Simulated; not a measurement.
### Question
CdCl$_{2}$ in space group R-3m (No. 166; Cd on 3a, Cl on 6c) is relaxed with DFT-r²SCAN with PAW potentials. What lattice parameters of the conventional cell result?

### Answer
a = 3.860 Å, c = 18.239 Å.

### Question
Give the free coordinates with the occupied sites.

### Answer
In one choice of origin and axes:

| atom | site | symmetry | x | y | z |
|---|---|---|---|---|---|
| Cd | 3a | -3m | 0.0000 | 0.0000 | 0.0000 |
| Cl | 6c | 3m | 0.0000 | 0.0000 | 0.2549 |

### Question
Is it a metal or does it have a gap at this level?

### Answer
A gap of 4.23 eV, indirect.

Measured, for comparison: gap (eV) 5.70 [compiled measured gap; temperature not stated; as given in Manish Kothakonda, Aaron D. Kaplan, Eric B. Isaacs et al., ACS Materials Au (2022), arXiv:2208.02841] against 4.23 (no spin–orbit coupling). The calculation is for a static lattice.

The first step of the workflow began from a Materials Project structure, measured or hypothetical; the Crystallography Open Database files this formula in space group No. 166, but the cells were not matched. Its standing as an ambient phase is unchecked. The r²SCAN relaxation kept the symmetry of its start; its stability against distortions is not shown here. A crystal of weakly bound layers computed without a dispersion correction: the cell and the soft elastic constants depend strongly on that. Scalar-relativistic: spin–orbit coupling is off unless named, which matters more the heavier the elements.

Potentials: the later of the program's two PAW sets.
